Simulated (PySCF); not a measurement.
# C4H7N: NMR shifts and spin-spin couplings

What NMR shifts and spin-spin couplings should C4H7N (`[C-]#[N+]CCC`) show?

Programs: PySCF 2.14.0, with density-fitted response routines of our own. Each step states its level of theory. These are calculated values for one molecule in the gas phase, unless marked as measured. Atoms count from 0, in the outputs and in this text.

**1. The molecule as given**

12 atoms, charge 0, multiplicity 1; geometry from: GFN2-xTB.

Bonds of the start (Å): C0–N1 1.16, N1–C2 1.40, C2–C3 1.53, C3–C4 1.52, C2–H5 1.10, C2–H6 1.10, C3–H7 1.09, C3–H8 1.09, C4–H9 1.09, C4–H10 1.09, C4–H11 1.09.

**2. Nuclear shieldings: PBE0/pcSseg-1**

The job: settings as JSON, then the geometry in Å.

```
{"job": {"kind": "nmr", "xc": "PBE0", "basis": "pcSseg-1"}, "charge": 0, "multiplicity": 1}
C      2.429710     1.172900     0.648760
N      1.726657     0.278243     0.412332
C      0.857687    -0.775435     0.105536
C     -0.371766    -0.272756    -0.658457
C     -1.240412     0.635750     0.202757
H      0.552039    -1.252216     1.043459
H      1.408428    -1.504483    -0.498931
H     -0.948197    -1.140308    -0.986239
H     -0.039781     0.268866    -1.546930
H     -0.668733     1.495649     0.545825
H     -2.093364     0.994607    -0.367636
H     -1.611069     0.098497     1.073497
```

With the program's defaults for keys left out, this is: GIAO PBE0/pcSseg-1 NMR shielding, non-relativistic, gas phase.

**Question.** This job is followed by: B3LYP/pcJ-1 indirect spin-spin coupling, non-relativistic, gas phase. What will the session give for the following? 13C shifts against TMS (PBE0/pcSseg-1); 1H shifts against TMS (PBE0/pcSseg-1, means over atoms taken as alike); 15N shifts against NH3 (PBE0/pcSseg-1); largest coupling of the table (B3LYP/pcJ-1).

As calculated:

| quantity | value |
| --- | --- |
| 13C shifts against TMS (PBE0/pcSseg-1) | 181.9, 42.4, 28.5, 13.5 ppm |
| 1H shifts against TMS (PBE0/pcSseg-1, means over atoms taken as alike) | 3.46, 1.64, 1.28 ppm |
| 15N shifts against NH3 (PBE0/pcSseg-1) | 192.9 ppm |
| measured, and computed on the same scale | C2 δ 43.4, 42.4; C3 δ 22.9, 28.5; C4 δ 11.0, 13.5 ppm |
| largest coupling of the table (B3LYP/pcJ-1) | 1J(C,H) C2–H5, 146.7 Hz |

**Reading.** At PBE0/pcSseg-1: The largest span, 432 ppm, is at N1, where the paramagnetic term is -261 ppm. 3 measured 13C shifts can be compared: mean absolute error 3.1 ppm, mean signed error +2.4 ppm. Vibration, temperature and solvent are missing from the calculation, and it holds one conformer, so part of the miss against the measured shifts is not the functional's. Of the pairs tabulated at B3LYP/pcJ-1, C2–H5 (mean over like pairs) couples most strongly (146.7 Hz; Fermi contact 145.4 Hz). Couplings across rotatable bonds belong to this one conformer; where others are populated, the observed values are averages, and the simulated multiplets take (2 J gauche + J anti)/3 across rotating chain bonds.

**Sources of the measured values.**

From Pretsch, Buehlmann, Badertscher, Structure Determination of Organic Compounds, 4th ed. (2009), for a solution: 13C shift of C2 against TMS 43.4 ppm; 13C shift of C3 against TMS 22.9 ppm; 13C shift of C4 against TMS 11 ppm.

Wall time of the runs with 12 atoms in the input: PBE0/pcSseg-1 NMR shielding, 8.5 s; B3LYP/pcJ-1 indirect spin-spin coupling, 20 s. They ran on one thread (processor not recorded). The times give a sense of scale, and aren't a controlled comparison.
